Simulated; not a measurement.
Co2Si, first-principles data

Co2Si:
```yaml
crystal:
  lattice:
    - [4.80683, 0.00000, 0.00000]
    - [0.00000, 3.67185, 0.00000]
    - [0.00000, 0.00000, 6.97001]
  atoms:
    - { symbol: Co, position: [0.82670, 0.75000, 0.56504] }
    - { symbol: Co, position: [0.17330, 0.25000, 0.43496] }
    - { symbol: Co, position: [0.67330, 0.25000, 0.06504] }
    - { symbol: Co, position: [0.32670, 0.75000, 0.93496] }
    - { symbol: Co, position: [0.53792, 0.25000, 0.71897] }
    - { symbol: Co, position: [0.46208, 0.75000, 0.28103] }
    - { symbol: Co, position: [0.96208, 0.75000, 0.21897] }
    - { symbol: Co, position: [0.03792, 0.25000, 0.78103] }
    - { symbol: Si, position: [0.19953, 0.25000, 0.10497] }
    - { symbol: Si, position: [0.80047, 0.75000, 0.89503] }
    - { symbol: Si, position: [0.30047, 0.75000, 0.60497] }
    - { symbol: Si, position: [0.69953, 0.25000, 0.39503] }
```
The run is spin-polarised; directions of the spins, atom by atom: 0 0 0 0 ↑ ↑ ↑ ↑ 0 0 0 0.

Space group Pnma (No. 62); conventional cell a = 4.807 Å, b = 3.672 Å, c = 6.970 Å, α = β = γ = 90.00°.

Method: the unnamed program at the PBEsol level (PAW). The cell and atoms are relaxed at this level. Other levels are named where they apply.

### Cell and energy

| Quantity | Result |
|---|---|
| Volume per atom | 10.25 Å³ |
| Density | 7.88 g/cm³ |
| Formation energy from the elements (no fitted shifts) | -0.54 eV/atom |

### Electronic structure

| Item | Value |
|---|---|
| Electronic character | metallic (no gap) |
| Density of states at the Fermi level | 0.85 states/eV per atom (mean over ±0.08 eV) |

### Magnetism

| Quantity | Value |
|---|---|
| Magnetic order | ferromagnetic |
| Net moment | 0.14 μB per atom |

### Mechanics

| Quantity | Value |
|---|---|
| Bulk modulus (Birch–Murnaghan fit) | 249 GPa |
| Pressure derivative B′ | 5.0 |

Measured values beside these (the calculation is for a static lattice, so differences also hold thermal and zero-point effects unless the basis says static lattice):

| quantity | measured | PBEsol | basis and source |
|---|---|---|---|
| ΔH_f (eV/atom) | -0.39 | -0.54 | room temperature; 298 K; as given in Amanda Wang, Ryan Kingsbury, Matthew McDermott et al., Scientific Reports (2021), doi:10.1038/s41598-021-94550-5 |

The cell was relaxed with PBEsol under the symmetry of its start. Spin order of the final state: ferromagnetic, the only order run, not a proven ground state. The references are the lowest solids computed at this level, not always the standard phases.

Potentials: the earlier of the program's two PAW sets. The files were generated under PBE; for other functionals the program regenerates the frozen cores, and for LDA and PBEsol the local potential too.
